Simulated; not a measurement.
Q: Cr (bcc (W type), Im-3m) is relaxed with plane-wave PAW PBEsol. What lattice parameters of the conventional cell result?

A: a = 2.814 Å.

Measured, for comparison: a (Å) 2.877 [static lattice; 0 K; as given in H. Levämäki, M. P. J. Punkkinen, K. Kokko et al., Physical Review B (2014), arXiv:1402.3671] against 2.814. The calculation is for a static lattice.

Symmetry was held in the PBEsol relaxation. The workflow began spin-polarised and lost its moments. Textbook magnetic order: a spin-density-wave antiferromagnet.

Potentials: the earlier of the program's two PAW sets. The files were generated under PBE; for other functionals the program regenerates the frozen cores, and for LDA and PBEsol the local potential too.
